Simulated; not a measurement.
bcc Nb, treated with PBEsol (plane waves, PAW).

Numerical settings: plane-wave cutoff 520 eV, 24×24×24 k mesh, Fermi–Dirac smearing 0.05 eV, no spin polarisation, scalar-relativistic PAW data made under PBE.

Energies at three volumes about the minimum:

```tsv
V (Å³/atom)	E − E_lowest (meV/atom)
17.154	4.15
17.504	0.00
17.854	3.79
```

Task: Fit a parabola by hand: where is the minimum, what lattice constant follows, and what is the bulk modulus?

Result: Slopes: (0.00 − 4.15)/(17.504 − 17.154) = -11.857 and (3.79 − 0.00)/(17.854 − 17.504) = 10.829 meV/Å³. Curvature E″ = 2 × (10.829 − (-11.857))/(17.854 − 17.154) = 64.817 meV/Å⁶. From the middle of the first interval, the slope vanishes at V0 = 17.3290 − (-11.857)/64.817 = 17.512 Å³/atom. B = V0 E″ = 17.512 × 64.817 meV/Å³ × 0.1602 GPa per meV/Å³ = 182 GPa. With 2 atoms in the cube, a = (2 × 17.512)^(1/3) = 3.272 Å. The full Birch–Murnaghan fit to all volumes gives V0 = 17.506 Å³/atom and B0 = 181 GPa.

Measured, for comparison: bulk modulus 173 GPa (0 K value with the zero-point phonon effect removed; as tabulated in Mejia-Rodriguez and Trickey (2018), arXiv:1807.09216); lattice constant a 3.294 Å (static lattice: zero-point anharmonic expansion removed; as tabulated in Mejia-Rodriguez and Trickey (2018), arXiv:1807.09216). Computed less measured: bulk modulus +4.6 %.

The program is a first-principles code.
